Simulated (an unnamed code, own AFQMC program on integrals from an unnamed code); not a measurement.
**O₂ (singlet): AFQMC on the coupled-cluster ladder at distance O1–O2 = 1.670 Å, 6-31G**

Aim: compute O₂ (singlet) with auxiliary-field quantum Monte Carlo on the same integrals as coupled cluster, and set the energies side by side.

Computed with the unnamed code, Gaussian basis, and an in-house AFQMC program on its integrals; all values are calculated. Level: 6-31G, frozen cores.

Plan: Full CI; PBE (unrestricted); r2SCAN (unrestricted); PBE0 (unrestricted); B3LYP (unrestricted); CCSD(T) on RHF; wB97M-V (unrestricted); B2PLYP (unrestricted); Full CI; CCSDT(Q) on RHF; CCSDTQ on RHF; Phaseless AFQMC, CISD trial on RHF; Phaseless AFQMC, single-determinant trial on RHF; UHF; CCSD(T) on UHF; Full CI; Full CI (triplet); CCSDT(Q) on UHF; CCSDTQ on UHF; Phaseless AFQMC, CISD trial on UHF; Phaseless AFQMC, single-determinant trial on UHF; Phaseless AFQMC, single-determinant trial on UHF.

10 further runs of the same task are left out: 10 that didn't finish.

## (1) What is computed

The geometry derives from a PBE0/def2-TZVP stationary point (not a proven minimum). One bond is set to the value named and the two fragments are kept rigid.

2 atoms, charge 0, spin multiplicity 1.

Atoms are counted from 1 here; the program's logs count them from 0.

No contacts short enough for the rule that draws bonds.

## (2) Full CI

File in.yaml:

```yaml
crystal:
  periodic: [false, false, false]
  atoms:
    - {symbol: O, position_ang: [0.000000, 0.000000, 0.000000]}
    - {symbol: O, position_ang: [0.000000, 0.000000, 1.670000]}
basis:
  gaussian: {orbitals: 6-31G}
correlation: {method: fci, electrons: outside_noble_gas}
```

Run with:

```console
$ dft run in.yaml --threads 1 --pin off --events-out ev --progress --plain --max-ram 24576MiB --backend cuda --devices 0, --max-vram 18GiB
```

The log of the run, cut to the lines that bear on the results:

```text
Functional definition: HF
  name "HF"
  cite "Fock, Z. Phys. 61, 126 (1930) doi:10.1007/BF01340294"
  parent pbe
[...]
268 factors; integrals over basis functions are off by at most 2.6e-8 eV
[...]
mean field -4063.71087607 eV, -149.3386202135 hartree, gradient 2.6e-6 eV, S^2 0.000000; 8 other end points of the search recorded, 0 dependent functions left out; unrestricted orbitals would lower it
unrestricted determinant -4067.34241890 eV, -149.4720769509 hartree, S^2 1.4756
2 core orbitals not correlated: weight in the atoms' cores, before any rotation towards them, 1.000 or more for the frozen orbitals, at most 0.000 for the correlated occupied ones
reference -4062.85643015 eV, -149.3072199049 hartree; 6, 6 occupied and 10, 10 virtual orbitals, 268 factors
state -4074.07460925 eV, -149.7194803831 hartree
Total energy: -4074.07460925 eV, -149.7194803831 hartree
```

It took 12 s on 1 × NVIDIA H100 80GB HBM3 with 1 thread of AMD EPYC 7R13 (Zen 3), shared host; peak host memory 1.5 GiB.

From the report: 8,019,904 determinants, symmetry Ag.

## (3) PBE (unrestricted)

in.yaml: that of step 2 with these lines changed.

```diff
@@ -7,2 +7,4 @@
   gaussian: {orbitals: 6-31G}
-correlation: {method: fci, electrons: outside_noble_gas}
+magnetization: {spin_polarized: true, initial_magnetization: 0}
+hamiltonian: {xc: {name: PBE}}
+output: {orbitals: {seedname: orbitals}}
```

Run with:

```console
$ dft run in.yaml --threads 1 --pin off --events-out ev --progress --plain --max-ram 8192MiB --backend cpu
```

The log of the run, cut to the lines that bear on the results:

```text
Functional definition: PBE
  name "PBE"
  cite "Perdew, Burke & Ernzerhof, Phys. Rev. Lett. 77, 3865 (1996) doi:10.1103/PhysRevLett.77.3865"
  parent pbe
[...]
151 factors; integrals over basis functions are off by at most 1.0e-4 eV
[...]
mean field -4082.96642541 eV, -150.0462485997 hartree, gradient 2.8e-5 eV, S^2 1.000989; 8 other end points of the search recorded, 0 dependent functions left out
reference -4082.96643271 eV, -150.0462488681 hartree; 8, 8 occupied and 10, 10 virtual orbitals, 151 factors
Total energy: -4082.96643271 eV, -150.0462488681 hartree
```

Wall time 0.84 s (1 thread of AMD EPYC 7R13 (Zen 3), shared host); peak memory 1.5 GiB.

From the report: ⟨S²⟩ of the determinant 1.001 (pure singlet: 0.00). The determinant is far from a pure spin state, so its energy mixes those of several spin states (harmless only where they are near-degenerate, as at dissociation).

## (4) r2SCAN (unrestricted)

in.yaml: that of step 3 with these lines changed.

```diff
@@ -8,3 +8,2 @@
 magnetization: {spin_polarized: true, initial_magnetization: 0}
-hamiltonian: {xc: {name: PBE}}
-output: {orbitals: {seedname: orbitals}}
+hamiltonian: {xc: {name: r2SCAN}}
```

The command is unchanged.

The log of the run, cut to the lines that bear on the results:

```text
Functional definition: r2SCAN
  name "r2SCAN"
  cite "Furness, Kaplan, Ning, Perdew & Sun, J. Phys. Chem. Lett. 11, 8208 (2020) doi:10.1021/acs.jpclett.0c02405"
  cite "Furness, Kaplan, Ning, Perdew & Sun, J. Phys. Chem. Lett. 11, 9248 (2020) doi:10.1021/acs.jpclett.0c03077"
  parent r2scan
[...]
151 factors; integrals over basis functions are off by at most 1.0e-4 eV
[...]
mean field -4084.57748454 eV, -150.1054539309 hartree, gradient 2.0e-5 eV, S^2 1.048748; 11 other end points of the search recorded, 0 dependent functions left out
reference -4084.57748661 eV, -150.1054540068 hartree; 8, 8 occupied and 10, 10 virtual orbitals, 151 factors
Total energy: -4084.57748661 eV, -150.1054540068 hartree
```

Wall time 2.6 s (1 thread of AMD EPYC 7R13 (Zen 3), shared host); peak memory 1.5 GiB.

From the report: ⟨S²⟩ of the determinant 1.049 (pure singlet: 0.00). The determinant is far from a pure spin state, so its energy mixes those of several spin states (harmless only where they are near-degenerate, as at dissociation).

## (5) PBE0 (unrestricted)

in.yaml: that of step 4 with these lines changed.

```diff
@@ -8,2 +8,3 @@
 magnetization: {spin_polarized: true, initial_magnetization: 0}
-hamiltonian: {xc: {name: r2SCAN}}
+hamiltonian: {xc: {name: PBE0}}
+output: {orbitals: {seedname: orbitals}}
```

The command is unchanged.

The log of the run, cut to the lines that bear on the results:

```text
Functional definition: PBE0
  name "PBE0"
  cite "Adamo & Barone, J. Chem. Phys. 110, 6158 (1999) doi:10.1063/1.478522"
  cite "Perdew, Burke & Ernzerhof, Phys. Rev. Lett. 77, 3865 (1996) doi:10.1103/PhysRevLett.77.3865"
  parent pbe
[...]
151 factors; integrals over basis functions are off by at most 1.0e-4 eV
[...]
mean field -4082.02413671 eV, -150.0116201287 hartree, gradient 3.9e-5 eV, S^2 1.133956; 8 other end points of the search recorded, 0 dependent functions left out
reference -4082.02414245 eV, -150.0116203396 hartree; 8, 8 occupied and 10, 10 virtual orbitals, 151 factors
Total energy: -4082.02414245 eV, -150.0116203396 hartree
```

Run time: 0.84 s. Hardware: 1 thread of AMD EPYC 7R13 (Zen 3), shared host; peak memory 1.5 GiB.

From the report: ⟨S²⟩ of the determinant 1.134 (pure singlet: 0.00). The determinant is far from a pure spin state, so its energy mixes those of several spin states (harmless only where they are near-degenerate, as at dissociation).

## (6) B3LYP (unrestricted)

in.yaml: that of step 5 with these lines changed.

```diff
@@ -8,3 +8,2 @@
 magnetization: {spin_polarized: true, initial_magnetization: 0}
-hamiltonian: {xc: {name: PBE0}}
-output: {orbitals: {seedname: orbitals}}
+hamiltonian: {xc: {name: B3LYP}}
```

Launched as before.

The log of the run, cut to the lines that bear on the results:

```text
Functional definition: B3LYP
  name "B3LYP"
  cite "Stephens, Devlin, Chabalowski & Frisch, J. Phys. Chem. 98, 11623 (1994) doi:10.1021/j100096a001"
  cite "Becke, Phys. Rev. A 38, 3098 (1988) doi:10.1103/PhysRevA.38.3098"
  cite "Lee, Yang & Parr, Phys. Rev. B 37, 785 (1988) doi:10.1103/PhysRevB.37.785"
  cite "Vosko, Wilk & Nusair, Can. J. Phys. 58, 1200 (1980) doi:10.1139/p80-159"
[...]
151 factors; integrals over basis functions are off by at most 1.0e-4 eV
[...]
mean field -4086.42499851 eV, -150.1733488170 hartree, gradient 2.5e-5 eV, S^2 1.082754; 10 other end points of the search recorded, 0 dependent functions left out
reference -4086.42507622 eV, -150.1733516725 hartree; 8, 8 occupied and 10, 10 virtual orbitals, 151 factors
Total energy: -4086.42507622 eV, -150.1733516725 hartree
```

It took 1.1 s on 1 thread of AMD EPYC 7R13 (Zen 3), shared host; peak memory 1.5 GiB.

From the report: ⟨S²⟩ of the determinant 1.083 (pure singlet: 0.00). The determinant is far from a pure spin state, so its energy mixes those of several spin states (harmless only where they are near-degenerate, as at dissociation).

## (7) CCSD(T) on RHF

in.yaml: that of step 6 with these lines changed.

```diff
@@ -7,3 +7,3 @@
   gaussian: {orbitals: 6-31G}
-magnetization: {spin_polarized: true, initial_magnetization: 0}
-hamiltonian: {xc: {name: B3LYP}}
+magnetization: {spin_polarized: false}
+correlation: {method: ccsd_t, electrons: outside_noble_gas, hamiltonian_folder: ham}
```

Run with:

```console
$ dft run in.yaml --threads 1 --pin off --events-out ev --progress --plain --max-ram 24576MiB --backend cuda --devices 0, --max-vram 18GiB
```

The log of the run, cut to the lines that bear on the results:

```text
Functional definition: HF
  name "HF"
  cite "Fock, Z. Phys. 61, 126 (1930) doi:10.1007/BF01340294"
  parent pbe
[...]
151 factors; integrals over basis functions are off by at most 1.0e-4 eV
[...]
mean field -4063.71060482 eV, -149.3386102450 hartree, gradient 3.3e-6 eV, S^2 0.000000; 10 other end points of the search recorded, 0 dependent functions left out; unrestricted orbitals would lower it
[...]
second order -12.23090470 eV of doubles, -0.00000000 eV of singles
cycle   1  -8.93436898 eV  change   -1.4e-1 eV  update   1.0e-1
[...]
cycle  21  -10.26696276 eV  change    2.6e-6 eV  update   7.7e-7
perturbative correction -0.75300642 eV, -0.0276724755 hartree
WARN: the results are in doubt because among natural orbitals full CI differs from the method by -0.139 eV
Total energy: -4073.87619338 eV, -149.7121887344 hartree
In doubt: among natural orbitals full CI differs from the method by -0.139 eV
```

Wall time 6 s (1 × NVIDIA H100 80GB HBM3 with 1 thread of AMD EPYC 7R13 (Zen 3), shared host); peak host memory 1.5 GiB.

From the report: correlation -11.0200 eV; T1 0.025; largest double amplitude 0.43. The program marks this result as in doubt; its last lines say why.

This run also writes the integrals to the folder ham.

## (8) wB97M-V (unrestricted)

File in.yaml:

```yaml
crystal:
  periodic: [false, false, false]
  atoms:
    - {symbol: O, position_ang: [0.000000, 0.000000, 0.000000]}
    - {symbol: O, position_ang: [0.000000, 0.000000, 1.670000]}
basis:
  gaussian: {orbitals: 6-31G}
magnetization: {spin_polarized: true, initial_magnetization: 0}
hamiltonian: {xc: {name: wB97M-V}}
output: {orbitals: {seedname: orbitals}}
```

Run with:

```console
$ dft run in.yaml --threads 1 --pin off --events-out ev --progress --plain --max-ram 8192MiB --backend cpu
```

The log of the run, cut to the lines that bear on the results:

```text
Functional definition: wB97M-V
  name "wB97M-V"
  cite "Mardirossian & Head-Gordon, J. Chem. Phys. 144, 214110 (2016) doi:10.1063/1.4952647"
  cite "Becke, J. Chem. Phys. 107, 8554 (1997) doi:10.1063/1.475007"
  cite "Vydrov & Van Voorhis, J. Chem. Phys. 133, 244103 (2010) doi:10.1063/1.3521275"
  # Of w^i u^j: cxij and so on, Table III.
[...]
  gx(w, u) = 1 - cx + cx01*u + cx10*w
[...]
151 factors; integrals over basis functions are off by at most 1.0e-4 eV
78 factors; integrals over basis functions are off by at most 3.0e-6 eV
[...]
mean field -4085.12442949 eV, -150.1255537869 hartree, gradient 2.4e-5 eV, S^2 1.146715; 8 other end points of the search recorded, 0 dependent functions left out
reference -4085.12443898 eV, -150.1255541357 hartree; 8, 8 occupied and 10, 10 virtual orbitals, 151 factors
Total energy: -4085.12443898 eV, -150.1255541357 hartree
```

It took 3.2 s on 1 thread of AMD EPYC 7R13 (Zen 3), shared host; peak memory 1.5 GiB.

From the report: ⟨S²⟩ of the determinant 1.147 (pure singlet: 0.00). The determinant is far from a pure spin state, so its energy mixes those of several spin states (harmless only where they are near-degenerate, as at dissociation).

## (9) B2PLYP (unrestricted)

in.yaml: that of step 8 with these lines changed.

```diff
@@ -8,3 +8,3 @@
 magnetization: {spin_polarized: true, initial_magnetization: 0}
-hamiltonian: {xc: {name: wB97M-V}}
-output: {orbitals: {seedname: orbitals}}
+hamiltonian: {xc: {name: B2PLYP}}
+correlation: {electrons: outside_noble_gas}
```

Launched as before.

The log of the run, cut to the lines that bear on the results:

```text
Functional definition: B2PLYP
  name "B2PLYP"
  cite "Grimme, J. Chem. Phys. 124, 034108 (2006) doi:10.1063/1.2148954"
  cite "Becke, Phys. Rev. A 38, 3098 (1988) doi:10.1103/PhysRevA.38.3098"
  cite "Lee, Yang & Parr, Phys. Rev. B 37, 785 (1988) doi:10.1103/PhysRevB.37.785"
[...]
151 factors; integrals over basis functions are off by at most 1.0e-4 eV
[...]
mean field -4080.40753820 eV, -149.9522112292 hartree, gradient 2.1e-6 eV, S^2 1.402494; 9 other end points of the search recorded, 0 dependent functions left out
2 core orbitals not correlated: weight in the atoms' cores, before any rotation towards them, 1.000 or more for the frozen orbitals, at most 0.000 for the correlated occupied ones
reference -4080.40758834 eV, -149.9522130719 hartree; 6, 6 occupied and 10, 10 virtual orbitals, 151 factors
second order -5.41694544 eV of doubles, -0.00000000 eV of singles
Total energy: -4081.87016361 eV, -150.0059617217 hartree
```

Wall time 1 s (1 thread of AMD EPYC 7R13 (Zen 3), shared host); peak memory 1.5 GiB.

From the report: ⟨S²⟩ of the determinant 1.402 (pure singlet: 0.00). The determinant is far from a pure spin state, so its energy mixes those of several spin states (harmless only where they are near-degenerate, as at dissociation).

## (10) Full CI

File in.yaml:

```yaml
hamiltonian:
  integrals:
    folder: ../ham
correlation: {method: fci}
```

Run with:

```console
$ dft run in.yaml --threads 1 --pin off --events-out ev --progress --plain --max-ram 24576MiB --backend cuda --devices 0, --max-vram 18GiB
```

The log of the run:

```text
Functional definition: HF
  name "HF"
  cite "Fock, Z. Phys. 61, 126 (1930) doi:10.1007/BF01340294"
  parent pbe
  exchange = exact_x
  correlation = 0
reference -4062.85622420 eV, -149.3072123367 hartree; 6, 6 occupied and 10, 10 virtual orbitals, 151 factors
state -4074.07430238 eV, -149.7194691058 hartree
Total energy: -4074.07430238 eV, -149.7194691058 hartree
```

Run time: 13 s. Hardware: 1 × NVIDIA H100 80GB HBM3 with 1 thread of AMD EPYC 7R13 (Zen 3), shared host; peak host memory 1.5 GiB.

From the report: 8,014,464 determinants.

## (11) CCSDT(Q) on RHF

File in.yaml:

```yaml
crystal:
  periodic: [false, false, false]
  atoms:
    - {symbol: O, position_ang: [0.000000, 0.000000, 0.000000]}
    - {symbol: O, position_ang: [0.000000, 0.000000, 1.670000]}
basis:
  gaussian: {orbitals: 6-31G}
magnetization: {spin_polarized: false}
correlation: {method: ccsdt_q, electrons: outside_noble_gas}
```

Launched as before.

The log of the run, cut to the lines that bear on the results:

```text
Functional definition: HF
  name "HF"
  cite "Fock, Z. Phys. 61, 126 (1930) doi:10.1007/BF01340294"
  parent pbe
[...]
268 factors; integrals over basis functions are off by at most 2.6e-8 eV
[...]
mean field -4063.71087607 eV, -149.3386202135 hartree, gradient 2.6e-6 eV, S^2 0.000000; 10 other end points of the search recorded, 0 dependent functions left out; unrestricted orbitals would lower it
[...]
reference -4062.85643015 eV, -149.3072199049 hartree; 6, 6 occupied and 10, 10 virtual orbitals, 268 factors
second order -12.23106070 eV of doubles, -0.00000000 eV of singles
cycle   1  -8.93445523 eV  change   -1.4e-1 eV  update   1.2e-1
[...]
cycle  34  -10.88064938 eV  change    5.2e-7 eV  update   1.9e-7
perturbative correction -0.33842939 eV, -0.0124370509 hartree
WARN: these amplitudes may be one of several solutions (largest doubles amplitude 0.46, level shift 8.27 eV)
Total energy: -4074.07550892 eV, -149.7195134452 hartree
```

Wall time 7 s (1 × NVIDIA H100 80GB HBM3 with 1 thread of AMD EPYC 7R13 (Zen 3), shared host); peak host memory 1.5 GiB.

From the report: correlation -11.2191 eV; T1 0.023; largest double amplitude 0.46. The report flags that the cluster equations may have other roots.

## (12) CCSDTQ on RHF

in.yaml: that of step 11 with these lines changed.

```diff
@@ -8,2 +8,2 @@
 magnetization: {spin_polarized: false}
-correlation: {method: ccsdt_q, electrons: outside_noble_gas}
+correlation: {method: ccsdtq, electrons: outside_noble_gas}
```

Launched as before.

The log of the run, cut to the lines that bear on the results:

```text
Functional definition: HF
  name "HF"
  cite "Fock, Z. Phys. 61, 126 (1930) doi:10.1007/BF01340294"
  parent pbe
[...]
268 factors; integrals over basis functions are off by at most 2.6e-8 eV
[...]
mean field -4063.71087607 eV, -149.3386202135 hartree, gradient 2.6e-6 eV, S^2 0.000000; 10 other end points of the search recorded, 0 dependent functions left out; unrestricted orbitals would lower it
[...]
reference -4062.85643015 eV, -149.3072199049 hartree; 6, 6 occupied and 10, 10 virtual orbitals, 268 factors
second order -12.23106070 eV of doubles, -0.00000000 eV of singles
cycle   1  -8.93445295 eV  change   -1.4e-1 eV  update   1.2e-1
[...]
cycle  42  -11.16537009 eV  change    2.9e-7 eV  update   1.6e-7
WARN: these amplitudes may be one of several solutions (largest doubles amplitude 0.84, level shift 8.27 eV)
Total energy: -4074.02180024 eV, -149.7175396876 hartree
```

Wall time 11 s (1 × NVIDIA H100 80GB HBM3 with 1 thread of AMD EPYC 7R13 (Zen 3), shared host); peak host memory 1.5 GiB.

From the report: correlation -11.1654 eV; T1 0.023; largest double amplitude 0.84. The report flags that the cluster equations may have other roots.

## (13) Phaseless AFQMC, CISD trial on RHF

It reads the integrals that the CCSD(T) run on this determinant wrote.

Run with:

```console
$ afqmc ham --method phaseless --trial cisd --walkers 4000 --populations 20 --least-time 60 --time-step 0.005 --steps-per-block 50 --equilibration-blocks 40 --max-blocks 4000 --target-error 0.00042 --factor-cut 1e-05 --seed 59 --release-times 0.24,0.51,0.99,1.62,2.4 --release-step 0.03 --release-every 3 --taylor-order 6
```

The log of the run:

```text
orbitals 16  electrons 6 6  factors 86 of 151
reference energy -149.30721234 Eh
CCSD correlation -0.37730387 Eh in 16 cycles, weight of the determinant in the CISD state 0.7399
energy of the start -149.684554 Eh
 block  time / (1/Eh)  mean weight  energy / Eh
     1     0.250  0.9999  -149.677157
     2     0.500  0.9998  -149.683096
     3     0.750  1.0000  -149.686909
     4     1.000  1.0005  -149.695557
     5     1.250  1.0002  -149.701145
     6     1.500  1.0003  -149.702420
     7     1.750  1.0001  -149.709444
     8     2.000  1.0001  -149.711142
     9     2.250  1.0001  -149.706306
    10     2.500  0.9997  -149.707842
    11     2.750  1.0000  -149.708546
    16     4.000  0.9997  -149.700485
    21     5.250  1.0002  -149.706812
    26     6.500  0.9997  -149.705238
    31     7.750  0.9994  -149.705479
    36     9.000  1.0001  -149.707957
    41    10.250  1.0001  -149.700651
    46    11.500  1.0001  -149.701500
    51    12.750  1.0005  -149.706551
    56    14.000  0.9998  -149.699936
    61    15.250  1.0005  -149.702956
    66    16.500  0.9996  -149.704564
    71    17.750  1.0000  -149.702469
    76    19.000  0.9998  -149.698267
    81    20.250  0.9994  -149.696430
    86    21.500  1.0003  -149.702234
    91    22.750  0.9998  -149.711509
    96    24.000  0.9994  -149.710036
   101    25.250  1.0002  -149.705989
   106    26.500  1.0001  -149.704872
   111    27.750  0.9998  -149.700215
   116    29.000  1.0003  -149.699685
   121    30.250  0.9995  -149.702351
   126    31.500  0.9998  -149.703872
   131    32.750  0.9999  -149.703533
   136    34.000  0.9992  -149.710358
   141    35.250  1.0004  -149.701234
   146    36.500  1.0000  -149.707757
   151    37.750  1.0002  -149.705919
   156    39.000  1.0002  -149.700574
   161    40.250  1.0001  -149.700335
   166    41.500  0.9997  -149.704129
   171    42.750  1.0002  -149.705176
   176    44.000  1.0004  -149.707440
   181    45.250  0.9999  -149.707582
   186    46.500  1.0002  -149.712638
   191    47.750  0.9998  -149.701877
   196    49.000  0.9999  -149.703962
   201    50.250  1.0006  -149.712934
   206    51.500  0.9999  -149.702568
   211    52.750  0.9998  -149.700092
   216    54.000  1.0000  -149.706541
error from the spread of 20 populations
released: time / (1/Eh)  energy / Eh  error  mean overlap
  0.24  -149.707408  0.000445  1.0011
  0.51  -149.709436  0.000326  1.0022
  0.99  -149.712180  0.000325  1.0063
  1.62  -149.713151  0.000552  1.0090
  2.40  -149.714979  0.000905  1.0133
energy -149.704077 +/- 0.000415 Eh
```

Energy -4073.6555 ± 0.0113 eV. Caveats: constraint bias not in the error; large difference.

(Continued in part 2 of 2.)
